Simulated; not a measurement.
With PBE (plane waves, PAW), LaSe in the rock salt structure (Fm-3m) relaxes to a = 6.105 Å. La has 6 nearest neighbours from 3.05 Å (octahedral); Se has 6 nearest neighbours from 3.05 Å (octahedral). Its formation energy from the elements is -1.99 eV/atom, with no fitted shifts.

Electronic character: metallic (no gap).

Measured, for comparison: ΔH_f (eV/atom) -2.10 [room temperature; 298 K; as given in Amanda Wang, Ryan Kingsbury, Matthew McDermott et al., Scientific Reports (2021), doi:10.1038/s41598-021-94550-5] against -1.99. The calculation is for a static lattice.

The workflow started from a Materials Project entry (that database holds measured and hypothetical structures alike); the Crystallography Open Database files this formula in space group No. 225, but the cells were not matched. Whether it is the stable phase at ambient conditions was not checked. Symmetry was held in the PBE relaxation; its stability against distortions is not shown here. With an odd number of electrons in the cell and no spin polarisation, the count alone makes it a metal. The references are the lowest solids computed at this level, not always the standard phases. Scalar-relativistic: spin–orbit coupling is off unless named, which matters more the heavier the elements.

Potentials: the earlier of the program's two PAW sets.
